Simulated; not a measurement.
**SiH₄ (triplet): one geometry, many settings at scale of all distances = 1.303**

What do other methods and options give for SiH₄ (triplet) at this geometry, and how long do they take?

Program: an electronic-structure code, Gaussian basis. Level of theory: the settings change from run to run. These are calculated values, not measurements.

14 further runs of the same task are left out: 12 that didn't finish, 2 set aside as unsound or not needed.

### Step 1. The geometry

The geometry derives from a PBE0/def2-TZVP stationary point (not a proven minimum). All distances are scaled together.

5 atoms, charge 0, spin multiplicity 3.

Atoms are counted from 1 here; the program's logs count them from 0.

No contacts short enough for the rule that draws bonds.

### Step 2. CCSD(T) on ROHF/aug-cc-pVDZ

in.yaml reads:

```yaml
crystal:
  periodic: [false, false, false]
  atoms:
    - {symbol: Si, position_ang: [0.000000, 0.000000, 0.000000]}
    - {symbol: H, position_ang: [-0.015017, 1.413894, 1.404082]}
    - {symbol: H, position_ang: [-0.021496, -1.404155, 1.413738]}
    - {symbol: H, position_ang: [0.021496, 1.404155, -1.413738]}
    - {symbol: H, position_ang: [0.015017, -1.413894, -1.404082]}
basis:
  gaussian: {orbitals: aug-cc-pVDZ}
magnetization: {spin_polarized: false, initial_magnetization: 2}
hamiltonian: {pseudopotentials: {relativity: none}}
correlation: {method: ccsd_t, electrons: valence}
scf: {omitted_lower_state_checks: [cluster_reference]}
```

On the command line:

```bash
$ dft run in.yaml --threads 1 --pin off --events-out ev --progress --plain --max-ram 2393MiB
```

What it wrote, cut to the lines that bear on the results:

```text
Functional definition: HF
  name "HF"
  cite "Fock, Z. Phys. 61, 126 (1930) doi:10.1007/BF01340294"
  parent pbe
[...]
612 factors; integrals over basis functions are off by at most 1.1e-3 eV
[...]
mean field -7915.99536994 eV, -290.9074641909 hartree, gradient 1.4e-6 eV, S^2 2.000000; 10 other end points of the search recorded, 0 dependent functions left out
5 core orbitals not correlated: weight in the atoms' cores, before any rotation towards them, 1.000 or more for the frozen orbitals, at most 0.000 for the correlated occupied ones
reference -7915.99536994 eV, -290.9074641909 hartree; 5, 3 occupied and 53, 55 virtual orbitals, 612 factors
second order -3.31071198 eV of doubles, -0.18520325 eV of singles
cycle   1  -4.21356335 eV  change   -7.1e-1 eV  update   1.1e-1
[...]
cycle  14  -5.00810095 eV  change    5.1e-6 eV  update   2.9e-6
perturbative correction -0.22400962 eV, -0.0082322016 hartree
Total energy: -7921.22748050 eV, -291.0997407077 hartree
Checks for a lower state left out: cluster_reference
```

It took 2.6 s on 1 thread of Arm Neoverse V1, shared host.

From the report: correlation -5.2321 eV; T1 0.112; largest double amplitude 0.10.

### Step 3. CASSCF(2,4)/6-31G

in.yaml, as its differences from that of step 2:

```diff
@@ -9,6 +9,5 @@
 basis:
-  gaussian: {orbitals: aug-cc-pVDZ}
+  gaussian: {orbitals: 6-31G, point_charges: [{charge: -0.50, position_ang: [2.836, 0.147, -0.598]}]}
 magnetization: {spin_polarized: false, initial_magnetization: 2}
-hamiltonian: {pseudopotentials: {relativity: none}}
-correlation: {method: ccsd_t, electrons: valence}
-scf: {omitted_lower_state_checks: [cluster_reference]}
+correlation: {active_space: {window: {electrons: 2, orbitals: 4}}}
+scf: {lower_state_search: full}
```

Launched as before.

What it wrote:

```text
Functional definition: HF
  name "HF"
  cite "Fock, Z. Phys. 61, 126 (1930) doi:10.1007/BF01340294"
  parent pbe
  exchange = exact_x
  correlation = 0
268 factors; integrals over basis functions are off by at most 1.7e-4 eV
mean field evaluation 1: about -7914.7707 eV, gradient 6.1e0 eV
mean field evaluation 2: about -7914.7724 eV, gradient 6.1e0 eV
mean field evaluation 4: about -7915.0483 eV, gradient 4.7e-1 eV
mean field evaluation 8: about -7915.0630 eV, gradient 2.8e-1 eV
mean field evaluation 16: about -7915.2555 eV, gradient 1.6e-2 eV
mean field evaluation 32: about -7914.6645 eV, gradient 2.3e0 eV
mean field evaluation 64: about -7915.1589 eV, gradient 3.3e-1 eV
mean field evaluation 96: about -7915.0913 eV, gradient 2.4e0 eV
mean field -7915.25497877 eV, -290.8802553171 hartree, gradient 2.0e-6 eV, S^2 2.000000; 8 other end points of the search recorded, 0 dependent functions left out
reference -7915.25497877 eV, -290.8802553171 hartree; 10, 8 occupied and 11, 13 virtual orbitals, 268 factors
state -7915.25672279 eV, -290.8803194089 hartree
Total energy: -7915.25672279 eV, -290.8803194089 hartree
```

Run time: 0.66 s. Hardware: 1 thread of Arm Neoverse V1, shared host.

From the report: 16 determinants; active occupations 1.00, 1.00, 0.00, 0.00.

### Step 4. CASSCF(6,6)/cc-pVDZ

in.yaml, as its differences from that of step 3:

```diff
@@ -9,5 +9,4 @@
 basis:
-  gaussian: {orbitals: 6-31G, point_charges: [{charge: -0.50, position_ang: [2.836, 0.147, -0.598]}]}
+  gaussian: {orbitals: cc-pVDZ}
 magnetization: {spin_polarized: false, initial_magnetization: 2}
-correlation: {active_space: {window: {electrons: 2, orbitals: 4}}}
-scf: {lower_state_search: full}
+correlation: {active_space: {window: {electrons: 6, orbitals: 6}}}
```

The command is unchanged.

What it wrote:

```text
Functional definition: HF
  name "HF"
  cite "Fock, Z. Phys. 61, 126 (1930) doi:10.1007/BF01340294"
  parent pbe
  exchange = exact_x
  correlation = 0
361 factors; integrals over basis functions are off by at most 1.7e-3 eV
mean field evaluation 1: about -7915.5136 eV, gradient 6.4e0 eV
mean field evaluation 2: about -7915.5244 eV, gradient 6.3e0 eV
mean field evaluation 4: about -7915.8703 eV, gradient 5.7e-1 eV
mean field evaluation 8: about -7915.8742 eV, gradient 5.1e-5 eV
mean field evaluation 16: about -7915.8956 eV, gradient 4.8e-1 eV
mean field evaluation 32: about -7915.8742 eV, gradient 5.4e-7 eV
mean field evaluation 64: about -7915.9196 eV, gradient 2.5e-6 eV
mean field evaluation 96: about -7915.8742 eV, gradient 1.3e-2 eV
mean field -7915.91961509 eV, -290.9046802514 hartree, gradient 2.5e-6 eV, S^2 2.000000; 10 other end points of the search recorded, 0 dependent functions left out
reference -7915.91961509 eV, -290.9046802514 hartree; 10, 8 occupied and 28, 30 virtual orbitals, 361 factors
state -7918.02094826 eV, -290.9819028213 hartree
Total energy: -7918.02094826 eV, -290.9819028213 hartree
```

Run time: 2.4 s. Hardware: 1 thread of Arm Neoverse V1, shared host.

From the report: 400 determinants; active occupations 1.91, 1.91, 1.03, 0.97, 0.09, 0.09.

### Step 5. CCSDT(Q) on UHF/6-31G

in.yaml, as its differences from that of step 4:

```diff
@@ -9,4 +9,5 @@
 basis:
-  gaussian: {orbitals: cc-pVDZ}
-magnetization: {spin_polarized: false, initial_magnetization: 2}
-correlation: {active_space: {window: {electrons: 6, orbitals: 6}}}
+  gaussian: {orbitals: 6-31G}
+magnetization: {spin_polarized: true, initial_magnetization: 2}
+hamiltonian: {pseudopotentials: {relativity: none}}
+correlation: {method: ccsdt_q, electrons: all}
```

Same command.

What it wrote, cut to the lines that bear on the results:

```text
Functional definition: HF
  name "HF"
  cite "Fock, Z. Phys. 61, 126 (1930) doi:10.1007/BF01340294"
  parent pbe
[...]
459 factors; integrals over basis functions are off by at most 4.1e-8 eV
[...]
mean field -7915.74833711 eV, -290.8983859017 hartree, gradient 2.2e-6 eV, S^2 2.375435; 12 other end points of the search recorded, 0 dependent functions left out
determinant -7915.74833711 eV, -290.8983859017 hartree, with singles and doubles -7918.21894373 eV, -290.9891790206 hartree
determinant -7915.73752832 eV, -290.8979886863 hartree, with singles and doubles -7918.19365266 eV, -290.9882495910 hartree
determinant -7915.39482838 eV, -290.8853946958 hartree, with singles and doubles -7918.37767164 eV, -290.9950121636 hartree
determinant -7915.32691823 eV, -290.8828990438 hartree, with singles and doubles -7918.38841052 eV, -290.9954068102 hartree
[...]
determinant -7915.74833711 eV, -290.8983859017 hartree, with singles and doubles -7918.19059867 eV, -290.9881373589 hartree
determinant -7915.73752832 eV, -290.8979886863 hartree, with singles and doubles -7918.19428792 eV, -290.9882729362 hartree
determinant -7915.39482838 eV, -290.8853946958 hartree, with singles and doubles -7918.44580682 eV, -290.9975160854 hartree
determinant -7915.32691823 eV, -290.8828990438 hartree, with singles and doubles -7918.49602334 eV, -290.9993615085 hartree
determinant -7915.14270579 eV, -290.8761293614 hartree, with singles and doubles -7918.59458517 eV, -291.0029835887 hartree
reference -7915.14270579 eV, -290.8761293614 hartree; 10, 8 occupied and 11, 13 virtual orbitals, 459 factors
second order -1.97708750 eV of doubles, -0.00000000 eV of singles
cycle   1  -2.62780457 eV  change   -6.5e-1 eV  update   1.2e-1
[...]
cycle  14  -3.63243230 eV  change    5.1e-7 eV  update   1.7e-6
perturbative correction -0.00364276 eV, -0.0001338688 hartree
Total energy: -7918.77878085 eV, -291.0097526551 hartree
```

Run time: 10 s. Hardware: 1 thread of Arm Neoverse V1, shared host; peak memory 0.26 GiB.

From the report: ⟨S²⟩ of the determinant 2.138 (pure triplet: 2.00); correlation -3.6361 eV; T1 0.029; largest double amplitude 0.16.

### Step 6. CCSDT on ROHF/6-31G

in.yaml, as its differences from that of step 5:

```diff
@@ -10,4 +10,4 @@
   gaussian: {orbitals: 6-31G}
-magnetization: {spin_polarized: true, initial_magnetization: 2}
-hamiltonian: {pseudopotentials: {relativity: none}}
-correlation: {method: ccsdt_q, electrons: all}
+magnetization: {spin_polarized: false, initial_magnetization: 2}
+correlation: {method: ccsdt, electrons: all}
+output: {forces: true}
```

The command is unchanged.

What it wrote, cut to the lines that bear on the results:

```text
Functional definition: HF
  name "HF"
  cite "Fock, Z. Phys. 61, 126 (1930) doi:10.1007/BF01340294"
  parent pbe
[...]
459 factors; integrals over basis functions are off by at most 4.1e-8 eV
[...]
mean field -7914.76918425 eV, -290.8624026981 hartree, gradient 1.1e-6 eV, S^2 2.000000; 11 other end points of the search recorded, 0 dependent functions left out
[...]
determinant -7914.76918425 eV, -290.8624026981 hartree, with singles and doubles -7918.57039361 eV, -291.0020945655 hartree
determinant -7914.68830078 eV, -290.8594302852 hartree, with singles and doubles -7918.16871323 eV, -290.9873330836 hartree
determinant -7914.39453273 eV, -290.8486345087 hartree, with singles and doubles -7918.19822094 eV, -290.9884174719 hartree
determinant -7911.94599782 eV, -290.7586525103 hartree, with singles and doubles -7916.54484171 eV, -290.9276569058 hartree
[...]
determinant -7914.39453273 eV, -290.8486345087 hartree, with singles and doubles -7918.19793331 eV, -290.9884069020 hartree
reference -7914.76918425 eV, -290.8624026981 hartree; 10, 8 occupied and 11, 13 virtual orbitals, 459 factors
second order -2.32218275 eV of doubles, -0.12114306 eV of singles
cycle   1  -3.17006400 eV  change   -7.2e-1 eV  update   1.2e-1
[...]
cycle  18  -4.00600882 eV  change   -3.0e-9 eV  update   6.4e-8
[...]
Total energy: -7918.77519308 eV, -291.0096208070 hartree
Atom 0 at     0.000000     0.000000     0.000000 Å, force    -0.000000    -0.000000     0.000000 eV/Å
Atom 1 at    -0.015017     1.413894     1.404082 Å, force     0.014162    -1.333358    -1.324105 eV/Å
Atom 2 at    -0.021496    -1.404155     1.413738 Å, force     0.020272     1.324174    -1.333211 eV/Å
Atom 3 at     0.021496     1.404155    -1.413738 Å, force    -0.020272    -1.324174     1.333211 eV/Å
Atom 4 at     0.015017    -1.413894    -1.404082 Å, force    -0.014162     1.333358     1.324105 eV/Å
Dipole moment:     0.000000     0.000000    -0.000000 e Å
```

It took 23 s on 1 thread of Arm Neoverse V1, shared host; peak memory 0.37 GiB.

From the report: correlation -4.0060 eV; T1 0.017; largest double amplitude 0.16.

### Step 7. All runs side by side

```
                                    level  correlated  functions  energy (eV)    time
              CCSD(T) on ROHF/aug-cc-pVDZ     valence         63   -7921.2275   2.6 s
CASSCF(2,4)/6-31G (beside a point charge)                     21   -7915.2567  0.66 s
                      CASSCF(6,6)/cc-pVDZ                     38   -7918.0209   2.4 s
                    CCSDT(Q) on UHF/6-31G         all         21   -7918.7788    10 s
                      CCSDT on ROHF/6-31G         all         21   -7918.7752    23 s
```

### Step 8. What came out

| quantity | value |
| --- | --- |
| runs | 5 |
| quickest | CASSCF(2,4)/6-31G (beside a point charge), 0.66 s |
| slowest | CCSDT on ROHF/6-31G, 23 s |

Total energies in different bases, with other cores or another treatment of relativity can't be set against each other. CCSDT on ROHF/6-31G took 35 times as long as CASSCF(2,4)/6-31G (beside a point charge); the jobs differ in more than the method.
